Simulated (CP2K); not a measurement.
# H2CO (formaldehyde) at PBE/DZVP-MOLOPT-SR-GTH (core potential)

Aim: the energy change on altering one bond length of H2CO (formaldehyde) at PBE/DZVP-MOLOPT-SR-GTH (core potential), from 2 runs. 

The results are computed with CP2K 2026.2.

1 further run of the same task is left out (set aside as unsound or not needed).

**Measured values to compare with.**

From NIST CCCBDB, for the gas: dipole moment 2.33 D.

How close the calculation comes is told below.

## Step 1: Starting point

H2CO: 4 atoms, total charge 0, spin state singlet. SMILES: `C=O`. The coordinates come from a PBE0-D4/def2-TZVP relaxation.

Bond lengths: C1–O2 1.195 Å, C1–H3 1.109 Å, C1–H4 1.109 Å. Angles: O2–C1–H3 122.0°, O2–C1–H4 122.0°, H3–C1–H4 116.0°.

## Step 2: The energy at PBE/DZVP-MOLOPT-SR-GTH (core potential)

The input, run.inp:

```
&GLOBAL
  PROJECT_NAME run
  RUN_TYPE ENERGY
  PRINT_LEVEL MEDIUM
&END GLOBAL
&FORCE_EVAL
  METHOD QS
  &DFT
    BASIS_SET_FILE_NAME BASIS_MOLOPT
    POTENTIAL_FILE_NAME GTH_POTENTIALS
    &QS
      METHOD GPW
      EPS_DEFAULT 1.0E-10
    &END QS
    &MGRID
      CUTOFF 400
      REL_CUTOFF 50
      NGRIDS 4
    &END MGRID
    &POISSON
      PERIODIC NONE
      POISSON_SOLVER MULTIPOLE
    &END POISSON
    &SCF
      SCF_GUESS ATOMIC
      EPS_SCF 1.0E-06
      MAX_SCF 80
      ADDED_MOS 10
      &DIAGONALIZATION
        ALGORITHM STANDARD
      &END DIAGONALIZATION
      &MIXING
        METHOD PULAY_MIXING
        ALPHA 0.3
        NBUFFER 4
      &END MIXING
    &END SCF
    &XC
      &XC_FUNCTIONAL PBE
      &END XC_FUNCTIONAL
    &END XC
    &PRINT
      &MOMENTS
        PERIODIC F
        REFERENCE COM
        MAX_MOMENT 1
      &END MOMENTS
      &MO ON
        ENERGIES T
        OCCUPATION_NUMBERS T
        NDIGITS 6
        &EACH
          QS_SCF 0
        &END EACH
        ADD_LAST NUMERIC
      &END MO
      &HIRSHFELD OFF
      &END HIRSHFELD
    &END PRINT
  &END DFT
  &SUBSYS
    &CELL
      ABC 8.2 8.7 8.6
      PERIODIC NONE
    &END CELL
    &COORD
      SCALED T
      C    0.49068293   0.53090805   0.49898837
      O    0.57541463   0.59373563   0.59254651
      H    0.42458537   0.59549425   0.40745349
      H    0.47342683   0.40450575   0.49850000
    &END COORD
    &KIND C
      BASIS_SET DZVP-MOLOPT-SR-GTH-q4
      POTENTIAL GTH-PBE-q4
    &END KIND
    &KIND O
      BASIS_SET DZVP-MOLOPT-SR-GTH-q6
      POTENTIAL GTH-PBE-q6
    &END KIND
    &KIND H
      BASIS_SET DZVP-MOLOPT-SR-GTH-q1
      POTENTIAL GTH-PBE-q1
    &END KIND
  &END SUBSYS
&END FORCE_EVAL
```

The run is started by

```bash
$ OMP_NUM_THREADS=1 cp2k.psmp run.inp > run.out
```

What it wrote:

```text
CP2K| version string:                                       CP2K version 2026.2
[...]
 GLOBAL| Method name                                                        CP2K
[...]
 GLOBAL| Run type                                                         ENERGY
[...]
 DFT| Spin restricted Kohn-Sham (RKS) calculation                            RKS
 DFT| Multiplicity                                                             1
[...]
 DFT| Charge                                                                   0
[...]
 FUNCTIONAL| PBE:
 QS| Method:                                                                 GPW
[...]
 QS| Density cutoff [a.u.]:                                                200.0
[...]
 QS| Relative density cutoff [a.u.]:                                        25.0
[...]
                             - Atoms:                                          4
[...]
                             - Spherical basis functions:                     36
[...]
 Number of electrons:                                                         12
[...]
     1 NoMix/Diag. 0.30E+00    0.6     0.90891350       -22.4834226394 -2.25E+01
[...]
    15 Pulay/Diag. 0.30E+00    0.6     0.00000060       -22.8659599906 -4.45E-06
  *** SCF run converged in    15 steps ***
[...]
  Overlap energy of the core charge distribution:               0.00000104755540
  Self energy of the core charge distribution:                -57.68216292350287
  Core Hamiltonian energy:                                     16.98944493067814
  Hartree energy:                                              23.74150388509637
  Exchange-correlation energy:                                 -5.91474693041612
  Total energy:                                               -22.86595999058907
[...]
                     Mulliken Population Analysis
 #  Atom  Element  Kind  Atomic population                           Net charge
       1     C        1          3.893826                              0.106174
       2     O        2          6.235020                             -0.235020
       3     H        3          0.935654                              0.064346
       4     H        3          0.935500                              0.064500
 # Total charge                             12.000000                  0.000000
[...]
  Dipole moment [Debye]
    X= -0.1278880E+01 Y= -0.1006674E+01 Z= -0.1478277E+01  Total=      2.1986882
 ENERGY| Total FORCE_EVAL ( QS ) energy [hartree]            -22.865959990589072
[...]
```

Run time: 10 s. Hardware: 1 thread of Arm Neoverse V2, shared host; peak memory 0.72 GiB.

## Step 3: The distorted shape at the same level

The input, gas.inp:

```
&GLOBAL
    PROJECT gas
    RUN_TYPE ENERGY
    PRINT_LEVEL MEDIUM
&END

&FORCE_EVAL
    METHOD QUICKSTEP
    &DFT
        BASIS_SET_FILE_NAME BASIS_MOLOPT
        POTENTIAL_FILE_NAME GTH_POTENTIALS
        &QS
            METHOD GPW
            EPS_DEFAULT 1.0E-10
        &END
        &MGRID
            CUTOFF 400
            REL_CUTOFF 50
            NGRIDS 4
        &END
        &POISSON
            PERIODIC NONE
            POISSON_SOLVER MULTIPOLE
        &END
        &SCF
            SCF_GUESS ATOMIC
            EPS_SCF 1.0E-06
            MAX_SCF 50
            &OT
                MINIMIZER CG
                PRECONDITIONER FULL_ALL
            &END
            &OUTER_SCF
                EPS_SCF 1.0E-06
                MAX_SCF 5
            &END
        &END
        &XC
            &XC_FUNCTIONAL PBE
            &END
        &END
        &PRINT
            &MOMENTS
                PERIODIC F
                REFERENCE COM
                MAX_MOMENT 1
            &END
            &MO_CUBES
                NLUMO 5
                NHOMO -1
                WRITE_CUBE F
            &END
            &HIRSHFELD OFF
            &END
        &END
    &END
    &SUBSYS
        &CELL
            ABC 8.4 8.8 8.8
            PERIODIC NONE
        &END
        &COORD
            C      0.159805    -0.170776     0.232868
            O      0.854605     0.375824     1.037468
            H     -0.544800     0.559700    -0.790500
            H      0.018305    -1.270476     0.228668
        &END
        &TOPOLOGY
            &CENTER_COORDINATES
            &END
        &END
        &KIND C
            BASIS_SET DZVP-MOLOPT-SR-GTH-q4
            POTENTIAL GTH-PBE-q4
        &END
        &KIND O
            BASIS_SET DZVP-MOLOPT-SR-GTH-q6
            POTENTIAL GTH-PBE-q6
        &END
        &KIND H
            BASIS_SET DZVP-MOLOPT-SR-GTH-q1
            POTENTIAL GTH-PBE-q1
        &END
    &END
&END
```

The run is started by

```bash
$ OMP_NUM_THREADS=1 cp2k.psmp -i gas.inp -o gas.out
```

What it wrote:

```text
CP2K| version string:                                       CP2K version 2026.2
[...]
 GLOBAL| Method name                                                        CP2K
[...]
 GLOBAL| Run type                                                         ENERGY
[...]
 DFT| Spin restricted Kohn-Sham (RKS) calculation                            RKS
 DFT| Multiplicity                                                             1
[...]
 DFT| Charge                                                                   0
[...]
 FUNCTIONAL| PBE:
 QS| Method:                                                                 GPW
[...]
 QS| Density cutoff [a.u.]:                                                200.0
[...]
 QS| Relative density cutoff [a.u.]:                                        25.0
[...]
                             - Atoms:                                          4
[...]
                             - Spherical basis functions:                     36
[...]
 Number of electrons:                                                         12
[...]
     1 OT CG       0.15E+00    0.6     0.22212811       -21.7152106676 -2.17E+01
[...]
    24 OT CG       0.93E-01    0.6     0.00000046       -22.8325911142 -1.37E-11
  *** SCF run converged in    24 steps ***
[...]
  Overlap energy of the core charge distribution:               0.00000085912263
  Self energy of the core charge distribution:                -57.68216292350287
  Core Hamiltonian energy:                                     16.77001238076481
  Hartree energy:                                              23.91340543276063
  Exchange-correlation energy:                                 -5.83384686332276
  Total energy:                                               -22.83259111417755
[...]
                     Mulliken Population Analysis
 #  Atom  Element  Kind  Atomic population                           Net charge
       1     C        1          3.954507                              0.045493
       2     O        2          6.255065                             -0.255065
       3     H        3          0.859417                              0.140583
       4     H        3          0.931011                              0.068989
 # Total charge                             12.000000                  0.000000
[...]
  Dipole moment [Debye]
    X= -0.1125649E+01 Y= -0.1089688E+01 Z= -0.1269331E+01  Total=      2.0163594
[...]
 HOMO - LUMO gap [eV] :    3.757112
 ENERGY| Total FORCE_EVAL ( QS ) energy [hartree]            -22.832591114177550
[...]
```

It took 27 s on 1 thread of Arm Neoverse V2, shared host; peak memory 0.57 GiB.

## Step 4: Summary of results

Level: PBE/DZVP-MOLOPT-SR-GTH (core potential).

```
                                                         quantity         value
                                        first shape: total energy  -22.86596 Eh
                                       first shape: dipole moment        2.20 D
                                         first shape: HOMO energy      -6.11 eV
                                         first shape: LUMO energy      -2.40 eV
                                       first shape: HOMO–LUMO gap       3.71 eV
                                    distorted shape: total energy  -22.83259 Eh
                                   distorted shape: dipole moment        2.02 D
                                     distorted shape: HOMO energy      -6.11 eV
                                     distorted shape: LUMO energy      -2.35 eV
                                   distorted shape: HOMO–LUMO gap       3.76 eV
energy change with the C1–H3 bond stretched from 1.109 to 1.441 Å      0.908 eV
```

What this shows: With the C1–H3 bond stretched from 1.109 to 1.441 Å the energy rises by 0.91 eV (87.6 kJ/mol). The first shape isn't relaxed at this level, so the change isn't measured from a minimum. Experiment gives 2.33 D for the dipole moment (NIST CCCBDB), so the computed value is 0.13 D (6 %) too low.
